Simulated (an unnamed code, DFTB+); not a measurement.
**Band gap of 2H-SiC: levels of theory against measurement**

Reference value: 3.33 eV (measured, temperature not stated, no zero-point or thermal correction; as tabulated in Deguchi et al. (2016), arXiv:1512.06930).

```json
[
 {"level (code)": "DFTB cp2k-nonscc (DFTB+)", "value (eV)": "7.26 (direct)", "cell (Å³/atom)": "10.56", "difference (eV)": "+3.93"},
 {"level (code)": "LDA (unnamed code)", "value (eV)": "2.14 (indirect)", "cell (Å³/atom)": "10.34", "difference (eV)": "-1.19"},
 {"level (code)": "BLYP (unnamed code)", "value (eV)": "2.60 (indirect)", "cell (Å³/atom)": "10.34", "difference (eV)": "-0.73"},
 {"level (code)": "PBE (unnamed code)", "value (eV)": "2.25 (indirect)", "cell (Å³/atom)": "10.34", "difference (eV)": "-1.08"},
 {"level (code)": "PBEsol (unnamed code)", "value (eV)": "2.10 (indirect)", "cell (Å³/atom)": "10.34", "difference (eV)": "-1.23"},
 {"level (code)": "RPBE (unnamed code)", "value (eV)": "2.29 (indirect)", "cell (Å³/atom)": "10.34", "difference (eV)": "-1.04"},
 {"level (code)": "rVV10 (unnamed code)", "value (eV)": "2.49", "cell (Å³/atom)": "10.61", "difference (eV)": "-0.84"},
 {"level (code)": "r²SCAN (unnamed code)", "value (eV)": "2.62 (indirect)", "cell (Å³/atom)": "10.34", "difference (eV)": "-0.71"},
 {"level (code)": "CAM-B3LYP (unnamed code)", "value (eV)": "6.26 (indirect)", "cell (Å³/atom)": "10.34", "difference (eV)": "+2.93"},
 {"level (code)": "Hartree–Fock (unnamed code)", "value (eV)": "9.58 (indirect)", "cell (Å³/atom)": "10.34", "difference (eV)": "+6.25"},
 {"level (code)": "G0W0@HSE06+SOC (unnamed code)", "value (eV)": "3.69", "cell (Å³/atom)": "10.34", "difference (eV)": "+0.36"},
 {"level (code)": "G0W0@PBE (unnamed code)", "value (eV)": "3.30 (indirect)", "cell (Å³/atom)": "10.34", "difference (eV)": "-0.03"}
]
```

Leaving aside DFTB cp2k-nonscc (doubt noted below): Once the reference is moved by up to 0.23 eV (a margin picked here for doubts on the reference and the settings, and for temperature and zero-point motion) and values within 0.03 eV count as equal, the nearest can be G0W0@PBE (-0.03 eV) or G0W0@HSE06+SOC (+0.36 eV). Among them Hartree–Fock (+6.25 eV) misses by most.

Semilocal Kohn–Sham gaps run low as a rule, and all computed gaps are for a static lattice, while measured ones hold electron–phonon shifts unless said otherwise.  DFTB cp2k-nonscc, rVV10, CAM-B3LYP, Hartree–Fock: the gap is read on the k mesh or supercell of the run alone and can be too large. DFTB cp2k-nonscc: this tight-binding set is not self-consistent in the charges. G0W0@HSE06+SOC: GW on a hybrid start was not checked against another program. G0W0@HSE06+SOC, G0W0@PBE: the correction to the complete basis was taken at k points off the band edges. G0W0@HSE06+SOC: spin–orbit coupling enters as the shift of the gap found with a semilocal functional. Values are at the measured cell; DFTB cp2k-nonscc at the level's own relaxed cell; rVV10 at the level's own relaxed cell. Cutoffs and k meshes differ between the levels. The unnamed code's density-functional and Hartree–Fock values are scalar-relativistic unless marked +SOC, with PAW data made under PBE.

Differences are worked out from the printed values.

The unnamed code is a program for electronic structure.
